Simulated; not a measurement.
# The cluster Zn2Se+: structure and electronic state

What does the cluster Zn2Se+ look like as a doublet, and where do its frontier electrons sit?

Computed with an electronic-structure code, Gaussian basis. Level: UKS PBE0-D4/def2-TZVP.

Levels to be run: a search for the lowest solution at PBE0-D4/def2-SVP; a single point at PBE0-D4/def2-TZVP.

## Step 1: The geometry

The geometry is that of the doublet, from an earlier relaxation (r2SCAN-D4/def2-TZVP). At that level it is the lowest of the isomers that a small search found.

3 atoms, charge 1, spin multiplicity 2.

Atoms are counted from 1 here; the program's logs count them from 0.

Bond lengths: Zn1–Se3 2.305 Å, Zn2–Se3 2.305 Å. Angles: Zn1–Se3–Zn2 110.9°.

The ion is computed in the gas phase, without counter-ions or solvent.

Bonds by kind at the end (by distance):

| bond | count | shortest (Å) | longest (Å) |
| --- | --- | --- | --- |
| Se–Zn | 2 | 2.305 | 2.305 |

## Step 2: Searching for the lowest solution, PBE0-D4/def2-SVP

start.molden holds the orbitals of an earlier run on this state, given as this run's starting guess.

File in.yaml:

```yaml
crystal:
  periodic: [false, false, false]
  atoms:
    - {symbol: Zn, position_ang: [-0.404950, -1.711840, 0.836613]}
    - {symbol: Zn, position_ang: [-0.442939, 1.783549, -0.645818]}
    - {symbol: Se, position_ang: [0.847899, -0.071709, -0.190796]}
basis:
  gaussian: {orbitals: def2-SVP, initial_orbitals: start.molden}
total_charge: 1
magnetization: {spin_polarized: true, initial_magnetization: 1}
hamiltonian: {xc: pbe0, dispersion: d4}
output: {orbitals: {seedname: orbitals}}
```

Started as:

```console
$ dft run in.yaml --threads 4 --pin off --events-out ev --progress --plain --max-ram 3916MiB
```

Output:

```text
Functional definition: PBE0
  name "PBE0"
  cite "Adamo & Barone, J. Chem. Phys. 110, 6158 (1999) doi:10.1063/1.478522"
  cite "Perdew, Burke & Ernzerhof, Phys. Rev. Lett. 77, 3865 (1996) doi:10.1103/PhysRevLett.77.3865"
  parent pbe
  parameter a = 0.25
  parameter kappa = 0.804
  parameter beta = 0.06672455060314922
  exchange = (1 - a)*pbe_x(kappa = kappa, mu = beta*pi^2/3) + a*exact_x
  correlation = pbe_c(beta = beta)
900 factors; integrals over basis functions are off by at most 7.4e-4 eV
mean field evaluation 1: about -162137.3784 eV, gradient 2.4e1 eV
mean field evaluation 2: about -162138.9239 eV, gradient 2.5e0 eV
mean field evaluation 4: about -162139.1042 eV, gradient 2.4e-1 eV
mean field evaluation 8: about -162139.1053 eV, gradient 3.2e-5 eV
mean field evaluation 16: about -162139.1046 eV, gradient 3.1e-1 eV
mean field evaluation 32: about -162138.5148 eV, gradient 4.0e0 eV
mean field -162139.10526518 eV, -5958.5022166626 hartree, gradient 3.2e-5 eV, S^2 0.760785; 4 other end points of the search recorded, 0 dependent functions left out
reference -162139.10530857 eV, -5958.5022182571 hartree; 47, 46 occupied and 47, 48 virtual orbitals, 900 factors
Total energy: -162139.20859718 eV, -5958.5060140434 hartree
```

It took 4.4 s on 4 threads of Arm Neoverse V1, shared host.

From the report: HOMO -10.39 eV, LUMO -8.81 eV (over both spins); ⟨S²⟩ 0.761 (pure: 0.75).

## Step 3: Single point, PBE0-D4/def2-TZVP

in.yaml: that of step 2 with these lines changed.

```diff
@@ -7,3 +7,3 @@
 basis:
-  gaussian: {orbitals: def2-SVP, initial_orbitals: start.molden}
+  gaussian: {orbitals: def2-TZVP, initial_orbitals: start.molden}
 total_charge: 1
@@ -11,2 +11,3 @@
 hamiltonian: {xc: pbe0, dispersion: d4}
+scf: {omitted_lower_state_checks: [starts]}
 output: {orbitals: {seedname: orbitals}}
```

Same command.

Output, cut to the lines that bear on the results:

```text
Functional definition: PBE0
  name "PBE0"
  cite "Adamo & Barone, J. Chem. Phys. 110, 6158 (1999) doi:10.1063/1.478522"
  cite "Perdew, Burke & Ernzerhof, Phys. Rev. Lett. 77, 3865 (1996) doi:10.1103/PhysRevLett.77.3865"
  parent pbe
[...]
1148 factors; integrals over basis functions are off by at most 5.5e-4 eV
[...]
mean field -162161.06105454 eV, -5959.3090770392 hartree, gradient 2.2e-5 eV, S^2 0.762721; 0 other end points of the search recorded, 0 dependent functions left out
reference -162161.06108715 eV, -5959.3090782379 hartree; 47, 46 occupied and 97, 98 virtual orbitals, 1148 factors
Total energy: -162161.16437576 eV, -5959.3128740242 hartree
Checks for a lower state left out: starts
```

Run time: 4.5 s. Hardware: 4 threads of Arm Neoverse V1, shared host.

Report: HOMO -10.62 eV, LUMO -9.04 eV (over both spins); ⟨S²⟩ 0.763 (pure: 0.75).

Mulliken charges, from this run's orbitals:

| atom | value (e) |
| --- | --- |
| Zn1 | 0.53 |
| Zn2 | 0.53 |
| Se3 | -0.06 |

Mulliken spin populations:

| atom | value (e) |
| --- | --- |
| Zn1 | 0.40 |
| Zn2 | 0.40 |
| Se3 | 0.20 |

Largest Mayer bond orders: Zn1–Se3 1.12; Zn2–Se3 1.12; Zn1–Zn2 0.31.

Orbitals, density, ELF and potential are computed afterwards from the orbital file.

Frontier orbitals at PBE0-D4/def2-TZVP (alpha spin), with the share of their density that lies nearest to each atom:

| orbital | energy (eV) | lies on |
| --- | --- | --- |
| HOMO-1 | -11.93 | Se3 86 %; Zn1, Zn2 about 7 % each |
| HOMO | -10.62 | Zn1, Zn2 about 37 % each; Se3 25 % |
| LUMO | -9.04 | Zn1, Zn2 about 38 % each; Se3 24 % |

ELF in a plane through or near 3 of the atoms.

Ten even steps from ' ' (0.00) to '@' (0.83):
```
                                                        
                        ........                        
                    ..--++****++--..                    
                    --**##%%%%##**--                    
                  ::**%%@@@@@@@@%%**::                  
                ..::**%%%%####%%%%**::..                
        ........::--****::++++::++**--::........        
    ....::::::::--==##==--##%%--==**==--::::::::::..    
    ::::::::......::****::++++::****::......::::::::    
  ..--::::::::----::--##++::::++##--::----::::::::--..  
  ::--::::..++##==%%::==########==::**++##++..::::--::  
  ::--::::..**==--%%::--++****++--::##==****..::::--::  
  ..----::..--++**==..::--------::..==**++::..::----..  
  ..----::::..::::::..::::::::::::::::::::..::::----..  
    ::--::::::......::....    ....::......::::::----    
    ..::--::............        ..........::::--::..    
        ............                ........::..        
                                                        
                                                        
                                                        
```
The map spans 9.0 Å across and 6.9 Å up, centred on the molecule. Atoms in the plane (x, y in Å): Zn1 (1.9, -0.4), Zn2 (-1.9, -0.4), Se3 (0.0, 0.9).

On the surface of density 0.002 e/bohr³ the electrostatic potential runs from 3.32 V near Se3 to 6.89 V near Zn2.

The spin density lies nearest to Zn1, Zn2 about 37 % each; Se3 26 %.

## Step 4: What came out

```
                                         quantity                            value
                                      point group                              C2v
                                   commonest bond  Se–Zn, 2 of mean length 2.305 Å
HOMO, LUMO at PBE0-D4/def2-TZVP (over both spins)                 -10.62, -9.04 eV
                                             ⟨S²⟩                            0.763
```

What this shows: No usable vibrations, so a minimum isn't proven. The alpha HOMO lies nearest to Zn1, Zn2 about 37 % each; Se3 25 % and the alpha LUMO to Zn1, Zn2 about 38 % each; Se3 24 %. Whether this spin is the lowest isn't tested here.
